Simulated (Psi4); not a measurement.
# revPBE/aug-cc-pVDZ run of C2H2F2 (vinylidene fluoride)

What is the energy change on altering one bond length of C2H2F2 (vinylidene fluoride) at revPBE/aug-cc-pVDZ? 

Program for the calculation: Psi4 1.11.

2 further runs of the same task are left out: 2 set aside as unsound or not needed.

**Experimental background.**

NIST CCCBDB quotes, for the gas: dipole moment 1.38 D.

The results are compared with them further down.

**1. The molecule**

C2H2F2 has 6 atoms, charge 0, and is taken as a singlet. As SMILES, `C=C(F)F`. The shape is that of a PBE0-D4/def2-TZVP optimisation.

Bond lengths: C1–C2 1.315 Å, C2–F3 1.313 Å, C2–F4 1.313 Å, C1–H5 1.079 Å, C1–H6 1.079 Å. Angles: C1–C2–F3 125.2°, C1–C2–F4 125.2°, F3–C2–F4 109.6°, C2–C1–H5 119.7°, C2–C1–H6 119.7°, H5–C1–H6 120.6°.

**2. Energy and gradient at revPBE/aug-cc-pVDZ**

c2h2f2_ase.py reads:

```python
import numpy as np
from ase.calculators.psi4 import Psi4
from ase import Atoms

atoms = Atoms(['C', 'C', 'F', 'F', 'H', 'H'], positions=[
    [-0.115900, 0.471000, -0.544400],
    [0.105000, -0.394600, 0.420100],
    [-0.454900, -0.363600, 1.607600],
    [0.919200, -1.422100, 0.343000],
    [0.394200, 0.360600, -1.488400],
    [-0.805600, 1.284800, -0.384200],
])
calc = Psi4(atoms=atoms, method='revpbe', basis='aug-cc-pVDZ', memory='1600MB', num_threads=1, charge=0, multiplicity=1, label='psi4-calc')
calc.psi4.set_options({'puream': True, 'e_convergence': 1e-09, 'd_convergence': 1e-08, 'scf_type': 'pk', 'dft_radial_points': 99, 'dft_spherical_points': 590})
atoms.calc = calc

forces = atoms.get_forces()
print(f'energy: {atoms.get_potential_energy():.6f} eV')
print('forces / eV A^-1')
print(np.round(forces, 5))
```

Run with:

```
$ python c2h2f2_ase.py
```

psi4-calc.dat, shortened:

```text
[...]
  Running in c1 symmetry.
[...]
  Nuclear repulsion =  118.253191627133290
[...]
  Multiplicity = 1
[...]
  Nalpha       = 16
  Nbeta        = 16
[...]
    Number of basis functions: 110
[...]
   @RKS iter   1:  -276.65557756085047    1.72667e-02   7.52668e-03 ADIIS/DIIS
[...]
   @RKS iter  11:  -277.01742683915342   -4.71800e-12   4.28281e-09 DIIS
[...]
    Orbital Energies [Eh]
    ---------------------
    Doubly Occupied:
       1A    -24.342810     2A    -24.342796     3A    -10.074598
       4A     -9.914564     5A     -1.207922     6A     -1.147057
       7A     -0.720239     8A     -0.590297     9A     -0.534644
      10A     -0.472598    11A     -0.471432    12A     -0.399717
      13A     -0.393805    14A     -0.384255    15A     -0.361267
      16A     -0.235513
[...]
  @RKS Final Energy:  -277.01742683915342
   => Energetics <=
    Nuclear Repulsion Energy =            118.2531916271332904
    One-Electron Energy =                -616.0378629348888353
    Two-Electron Energy =                 253.1562527831457032
    DFT Exchange-Correlation Energy =     -32.3890083145435526
    Empirical Dispersion Energy =           0.0000000000000000
    VV10 Nonlocal Energy =                  0.0000000000000000
    Total Energy =                       -277.0174268391534156
[...]
 Multipole Moments:
 ------------------------------------------------------------------------------------
     Multipole            Electronic (a.u.)      Nuclear  (a.u.)        Total (a.u.)
 ------------------------------------------------------------------------------------
 L = 1.  Multiply by 2.5417464519 to convert [e a0] to [Debye]
 Dipole X            :          0.7522363           -0.8221528           -0.0699165
 Dipole Y            :         -2.9474216            3.2212958            0.2738742
 Dipole Z            :          3.2842250           -3.5894198           -0.3051948
 Magnitude           :                                                    0.4159798
[...]
  -Total Gradient:
     Atom            X                  Y                   Z
    ------   -----------------  -----------------  -----------------
       1        0.003255483401    -0.012700660546     0.014129457579
       2        0.000728173590    -0.002855550327     0.003181081566
       3        0.013617608333    -0.001192378642    -0.028145158376
       4       -0.019519578560     0.024328774083     0.002358706893
       5       -0.004291687304     0.000253969347     0.009072251981
       6        0.006207755454    -0.007825115551    -0.000606547226
[...]
```

Standard output:

```text
energy: -7538.028137 eV
forces / eV A^-1
[[-0.1674   0.65309 -0.72657]
 [-0.03744  0.14684 -0.16358]
 [-0.70025  0.06131  1.44728]
 [ 1.00374 -1.25104 -0.12129]
 [ 0.22069 -0.01306 -0.46651]
 [-0.31922  0.40238  0.03119]]
```

It took 30 s on 1 thread of Intel Xeon Platinum 8488C (Sapphire Rapids), shared host; peak memory 0.57 GiB.

**3. The distorted shape: a single-point energy at revPBE/aug-cc-pVDZ**

c2h2f2.dat reads:

```
memory 1600 mb

molecule system {
  0 1
  C
  C 1 R2
  F 2 R3 1 A3
  F 2 R4 1 A4 3 D4
  H 1 R5 2 A5 4 D5
  H 1 R6 5 A6 2 D6

  R2 = 1.314656
  R3 = 1.7072
  A3 = 125.18535
  R4 = 1.313249
  A4 = 125.188
  D4 = -179.99944
  R5 = 1.078669
  A5 = 119.68351
  D5 = 0.00229
  R6 = 1.078712
  A6 = 120.63326
  D6 = -179.99501
  units angstrom
  symmetry c1
}

set globals {
  basis                aug-cc-pVDZ
  puream               true
  e_convergence        1e-09
  d_convergence        1e-08
  scf_type             pk
  dft_radial_points    99
  dft_spherical_points 590
}

e_tot, wfn = energy("revpbe", return_wfn=True)
```

Run with:

```
$ psi4 c2h2f2.dat c2h2f2.out -n 1
```

c2h2f2.out, shortened:

```text
[...]
  Running in c1 symmetry.
[...]
  Nuclear repulsion =  108.618774802423445
[...]
  Multiplicity = 1
[...]
  Nalpha       = 16
  Nbeta        = 16
[...]
    Number of basis functions: 110
[...]
   @RKS iter   1:  -276.63774945533692   -2.79721e-01   7.27094e-03 DIIS/ADIIS
[...]
   @RKS iter  12:  -276.97543880371347   -4.66116e-12   6.39631e-09 DIIS
[...]
    Orbital Energies [Eh]
    ---------------------
    Doubly Occupied:
       1A    -24.376573     2A    -24.290218     3A    -10.097730
       4A     -9.947803     5A     -1.204037     6A     -1.038630
       7A     -0.742880     8A     -0.591508     9A     -0.493653
      10A     -0.479436    11A     -0.463596    12A     -0.403941
      13A     -0.380182    14A     -0.333199    15A     -0.322123
      16A     -0.264656
[...]
  @RKS Final Energy:  -276.97543880371347
   => Energetics <=
    Nuclear Repulsion Energy =            108.6187748024234452
    One-Electron Energy =                -597.1103840341538671
    Two-Electron Energy =                 243.7496845070630798
    DFT Exchange-Correlation Energy =     -32.2335140790461452
    Empirical Dispersion Energy =           0.0000000000000000
    VV10 Nonlocal Energy =                  0.0000000000000000
    Total Energy =                       -276.9754388037134731
[...]
 Multipole Moments:
 ------------------------------------------------------------------------------------
     Multipole            Electronic (a.u.)      Nuclear  (a.u.)        Total (a.u.)
 ------------------------------------------------------------------------------------
 L = 1.  Multiply by 2.5417464519 to convert [e a0] to [Debye]
 Dipole X            :         -0.0000596            0.0000857            0.0000261
 Dipole Y            :          0.2786089            0.3026054            0.5812144
 Dipole Z            :          4.1738705           -5.1058613           -0.9319909
 Magnitude           :                                                    1.0983702
[...]
```

Wall time 22 s (1 thread of Intel Xeon Platinum 8488C (Sapphire Rapids), shared host); peak memory 0.54 GiB.

**4. Outcome**

At revPBE/aug-cc-pVDZ:

```
                                                         quantity          value
                                        first shape: total energy  -277.01743 Eh
                                       first shape: dipole moment         1.06 D
                                         first shape: HOMO energy       -6.41 eV
                                         first shape: LUMO energy       -0.60 eV
                                       first shape: HOMO–LUMO gap        5.81 eV
                            first shape: largest force on an atom     1.609 eV/Å
                                    distorted shape: total energy  -276.97544 Eh
                                   distorted shape: dipole moment         2.79 D
                                     distorted shape: HOMO energy       -7.20 eV
                                     distorted shape: LUMO energy       -2.74 eV
                                   distorted shape: HOMO–LUMO gap        4.46 eV
energy change with the C2–F3 bond stretched from 1.313 to 1.707 Å       1.143 eV
```

**Reading.** With the C2–F3 bond stretched from 1.313 to 1.707 Å the energy rises by 1.14 eV (26 kcal/mol). The first shape isn't relaxed at this level, so the change isn't measured from a minimum. The largest force (first shape) is 1.61 eV/Å: the shape isn't a stationary point for this species at this level. The measured dipole moment is 1.38 D (NIST CCCBDB); the computed value is 0.32 D (23 %) too low.
